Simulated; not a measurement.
**CH₃Cl (triplet): a spread of methods, bases and active spaces at distance Cl1–H2 along a hydrogen transfer = 1.897 Å**

What do other methods, bases and active spaces give for CH₃Cl (triplet) at this geometry, and how long do they take?

The runs use an electronic-structure code, Gaussian basis; the settings change from run to run.

## (1) What is computed

The geometry derives from fragments relaxed apart (PBE0/def2-TZVP) and kept rigid, so it is no stationary point. A hydrogen atom is moved between rigid fragments.

5 atoms, charge 0, spin multiplicity 3.

Atoms are counted from 1 here; the program's logs count them from 0.

Bond lengths: H2–C3 1.090 Å, C3–H4 1.079 Å, C3–H5 1.079 Å. Angles: H2–C3–H4 112.6°, H2–C3–H5 112.6°, H4–C3–H5 134.8°.

As a file:

```xyz
5

Cl   -0.88428    0.00000    0.00000
H     1.01272    0.00000    0.00000
C     2.10272    0.00000    0.00000
H     2.51719    0.00000    0.99616
H     2.51719    0.00000   -0.99616
```

## (2) HF/6-31G*

in.yaml

```yaml
crystal:
  periodic: [false, false, false]
  atoms:
    - {symbol: Cl, position_ang: [-0.884277, 0.000000, 0.000000]}
    - {symbol: H, position_ang: [1.012723, 0.000000, 0.000000]}
    - {symbol: C, position_ang: [2.102723, 0.000000, 0.000000]}
    - {symbol: H, position_ang: [2.517191, 0.000000, 0.996161]}
    - {symbol: H, position_ang: [2.517191, 0.000000, -0.996161]}
basis:
  gaussian: {orbitals: "6-31G*"}
magnetization: {spin_polarized: false, initial_magnetization: 2}
hamiltonian: {xc: hf}
output: {orbitals: {seedname: orbitals}}
```

On the command line:

```
> dft run in.yaml --threads 1 --pin off --events-out ev --progress --plain --max-ram 2393MiB
```

What it wrote:

```text
Functional definition: HF
  name "HF"
  cite "Fock, Z. Phys. 61, 126 (1930) doi:10.1007/BF01340294"
  parent pbe
  exchange = exact_x
  correlation = 0
402 factors; integrals over basis functions are off by at most 8.3e-4 eV
mean field evaluation 1: about -13576.4199 eV, gradient 1.3e1 eV
mean field evaluation 2: about -13576.4213 eV, gradient 1.3e1 eV
mean field evaluation 4: about -13577.7937 eV, gradient 1.9e0 eV
mean field evaluation 8: about -13577.8750 eV, gradient 5.5e-4 eV
mean field evaluation 16: about -13577.6705 eV, gradient 7.6e-1 eV
mean field evaluation 32: about -13577.7016 eV, gradient 4.7e-1 eV
mean field evaluation 64: about -13577.4741 eV, gradient 3.8e-1 eV
mean field -13577.87499963 eV, -498.9777028221 hartree, gradient 2.0e-5 eV, S^2 2.000000; 3 other end points of the search recorded, 0 dependent functions left out
reference -13577.87499963 eV, -498.9777028221 hartree; 14, 12 occupied and 26, 28 virtual orbitals, 402 factors
Total energy: -13577.87499963 eV, -498.9777028221 hartree
```

It took 0.39 s on 1 thread of Arm Neoverse V2, shared host.

## (3) CISD/6-31G

in.yaml: that of step 2 with these lines changed.

```diff
@@ -9,5 +9,4 @@
 basis:
-  gaussian: {orbitals: "6-31G*"}
+  gaussian: {orbitals: 6-31G}
 magnetization: {spin_polarized: false, initial_magnetization: 2}
-hamiltonian: {xc: hf}
-output: {orbitals: {seedname: orbitals}}
+correlation: {active_space: {ras: {orbitals: [6, 2, 14], electrons: 14, max_holes: 2, max_particles: 2}, fixed_orbitals: true}}
```

Same command.

What it wrote:

```text
Functional definition: HF
  name "HF"
  cite "Fock, Z. Phys. 61, 126 (1930) doi:10.1007/BF01340294"
  parent pbe
  exchange = exact_x
  correlation = 0
363 factors; integrals over basis functions are off by at most 2.8e-4 eV
mean field evaluation 1: about -13576.0781 eV, gradient 1.2e1 eV
mean field evaluation 2: about -13576.0772 eV, gradient 1.2e1 eV
mean field evaluation 4: about -13577.4308 eV, gradient 1.8e0 eV
mean field evaluation 8: about -13577.5111 eV, gradient 1.3e-4 eV
mean field evaluation 16: about -13577.0741 eV, gradient 1.8e-4 eV
mean field evaluation 32: about -13577.0676 eV, gradient 1.5e-6 eV
mean field evaluation 64: about -13577.0741 eV, gradient 4.1e-5 eV
mean field -13577.51112088 eV, -498.9643305246 hartree, gradient 1.9e-6 eV, S^2 2.000000; 12 other end points of the search recorded, 0 dependent functions left out
reference -13577.51112088 eV, -498.9643305246 hartree; 14, 12 occupied and 14, 16 virtual orbitals, 363 factors
state -13581.00454135 eV, -499.0927113592 hartree
Total energy: -13581.00454135 eV, -499.0927113592 hartree
```

Run time: 1.4 s. Hardware: 1 thread of Arm Neoverse V2, shared host.

From the report: 16,484 determinants.

## (4) HF/def2-SVP

in.yaml: that of step 3 with these lines changed.

```diff
@@ -9,4 +9,5 @@
 basis:
-  gaussian: {orbitals: 6-31G}
-magnetization: {spin_polarized: false, initial_magnetization: 2}
-correlation: {active_space: {ras: {orbitals: [6, 2, 14], electrons: 14, max_holes: 2, max_particles: 2}, fixed_orbitals: true}}
+  gaussian: {orbitals: def2-SVP, fitting: {mean_field: def2-universal-jkfit}}
+magnetization: {spin_polarized: true, initial_magnetization: 2}
+hamiltonian: {xc: hf}
+output: {orbitals: {seedname: orbitals}}
```

Same command.

What it wrote:

```text
Functional definition: HF
  name "HF"
  cite "Fock, Z. Phys. 61, 126 (1930) doi:10.1007/BF01340294"
  parent pbe
  exchange = exact_x
  correlation = 0
257 factors; integrals over basis functions are off by at most 2.4e-1 eV
mean field evaluation 1: about -13572.6403 eV, gradient 1.1e1 eV
mean field evaluation 2: about -13573.7083 eV, gradient 3.8e0 eV
mean field evaluation 4: about -13573.9511 eV, gradient 5.6e-1 eV
mean field evaluation 8: about -13573.5929 eV, gradient 4.5e0 eV
mean field evaluation 16: about -13573.8804 eV, gradient 4.7e-1 eV
mean field evaluation 32: about -13573.5046 eV, gradient 6.1e-1 eV
mean field -13573.95873313 eV, -498.8337826829 hartree, gradient 2.3e-5 eV, S^2 2.025151; 3 other end points of the search recorded, 0 dependent functions left out
reference -13573.95873313 eV, -498.8337826829 hartree; 14, 12 occupied and 33, 35 virtual orbitals, 257 factors
Total energy: -13573.95873313 eV, -498.8337826829 hartree
```

Wall time 0.51 s (1 thread of Arm Neoverse V2, shared host).

From the report: ⟨S²⟩ of the determinant 2.025 (pure triplet: 2.00).

## (5) NEVPT2(2,5)/cc-pVDZ

in.yaml: that of step 4 with these lines changed.

```diff
@@ -9,5 +9,4 @@
 basis:
-  gaussian: {orbitals: def2-SVP, fitting: {mean_field: def2-universal-jkfit}}
-magnetization: {spin_polarized: true, initial_magnetization: 2}
-hamiltonian: {xc: hf}
-output: {orbitals: {seedname: orbitals}}
+  gaussian: {orbitals: cc-pVDZ}
+magnetization: {spin_polarized: false, initial_magnetization: 2}
+correlation: {method: sc_nevpt2, electrons: outside_noble_gas, active_space: {window: {electrons: 2, orbitals: 5}}}
```

The command is unchanged.

What it wrote, cut to the lines that bear on the results:

```text
Functional definition: HF
  name "HF"
  cite "Fock, Z. Phys. 61, 126 (1930) doi:10.1007/BF01340294"
  parent pbe
[...]
453 factors; integrals over basis functions are off by at most 1.6e-3 eV
[...]
mean field -13578.65851630 eV, -499.0064965287 hartree, gradient 2.6e-6 eV, S^2 2.000000; 12 other end points of the search recorded, 0 dependent functions left out
reference -13578.65851630 eV, -499.0064965287 hartree; 14, 12 occupied and 33, 35 virtual orbitals, 453 factors
state -13578.67238805 eV, -499.0070063060 hartree
state -13578.67238805 eV, -499.0070063060 hartree; corrected -13585.60564206 eV, -499.2617986915 hartree
WARN: 1 active orbitals are nearly empty or full. The corrections depend on them more than the energy does, and are more stable in an active space without them
Total energy: -13585.60564206 eV, -499.2617986915 hartree
```

Wall time 3.9 s (1 thread of Arm Neoverse V2, shared host).

From the report: 12 determinants; active occupations 1.00, 1.00, 0.00, 0.00, 0.00. The report marks this result as in doubt.

## (6) All runs side by side

Where basis and cores are those of an earlier UCCSDT(Q)/cc-pVDZ run (-13586.7680 eV), and the state is the same kind, the miss against it is given. † marks a result that the program doubts.

```csv
level,correlated,functions,energy (eV),from UCCSDT(Q) (meV),time
HF/6-31G*,,40,-13577.8750,,0.39 s
CISD/6-31G,outside noble gas,28,-13581.0045,,1.4 s
HF/def2-SVP,,47,-13573.9587,,0.51 s
"NEVPT2(2,5)/cc-pVDZ †",outside noble gas,47,-13585.6056,1162.4,3.9 s
```

## (7) Outcome

| quantity | value |
| --- | --- |
| runs | 4 |
| quickest | HF/6-31G*, 0.39 s |
| slowest | NEVPT2(2,5)/cc-pVDZ †, 3.9 s |
| nearest to UCCSDT(Q) | NEVPT2(2,5)/cc-pVDZ † (+1162.4 meV) |

**Reading.** Total energies in different bases or with other cores can't be set against each other. NEVPT2(2,5)/cc-pVDZ † took 10 times as long as HF/6-31G*.
